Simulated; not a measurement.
According to DFT-PBE with PAW potentials, PtSe2 in the CdI2 type structure (P-3m1) relaxes to a = 3.752 Å, c = 6.478 Å. Pt has 6 nearest neighbours from 2.53 Å (octahedral); Se has 3 nearest neighbours from 2.53 Å (trigonal pyramidal). Its formation energy from the elements is -0.40 eV/atom, with no fitted shifts.

The Kohn–Sham gap is 0.81 eV (indirect).

Measured, for comparison: gap (eV) 0.00 [semimetal, ARPES; temperature not stated; as given in Two-dimensional noble-metal chalcogenides and phosphochalcogenides, Angew. Chem. Int. Ed. (2020), anie201914886, PMC7463173] against 0.81 (no spin–orbit coupling); a (Å) 3.727 [temperature not stated; as given in Torbjörn Björkman, The Journal of Chemical Physics (2014), arXiv:1406.2436] against 3.752; c (Å) 5.074 [temperature not stated; as given in Torbjörn Björkman, The Journal of Chemical Physics (2014), arXiv:1406.2436] against 6.478 (so far off that another phase or state, or a fault of the measured value, is possible). The calculation is for a static lattice.

The cell was relaxed with PBE under the symmetry of its start. No spin polarisation was allowed. The volume lies over 15 % above that of the usual cell of this phase: another minimum, or an error of the functional. A crystal of weakly bound layers computed without a dispersion correction: the cell and the soft elastic constants depend strongly on that. The references are the lowest solids computed at this level, not always the standard phases. Scalar-relativistic: spin–orbit coupling is off unless named, which matters more the heavier the elements.

Potentials: the earlier of the program's two PAW sets.
